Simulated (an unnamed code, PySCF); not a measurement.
A calculation on zinc-blende InP returned lattice constant a 5.959 Å, bulk modulus 59.5 GPa.

For reference: lattice constant a 5.858 Å (measured, static lattice: zero-point anharmonic expansion removed; as tabulated in Mejia-Rodriguez and Trickey (2018), arXiv:1807.09216); bulk modulus 72 GPa (measured, 0 K value with the zero-point phonon effect removed; as tabulated in Mejia-Rodriguez and Trickey (2018), arXiv:1807.09216).

Task: Which level of theory produced these numbers?
A. Hartree–Fock (unnamed code)
B. PBE (unnamed code)
C. r²SCAN+rVV10 (unnamed code)
D. MP2 (PySCF)

Result: B, PBE (unnamed code)

The others give: r²SCAN+rVV10 5.886 Å, 70.6 GPa; MP2 5.966 Å, 69.8 GPa; Hartree–Fock 5.979 Å, 75.1 GPa.

Unless a cell is named, each level is at its own relaxed cell (Hartree–Fock 26.72, MP2 26.55, PBE 26.45, r²SCAN+rVV10 25.49 Å³/atom).

The unnamed code's density-functional and Hartree–Fock values are scalar-relativistic unless marked +SOC, with PAW data made under PBE.
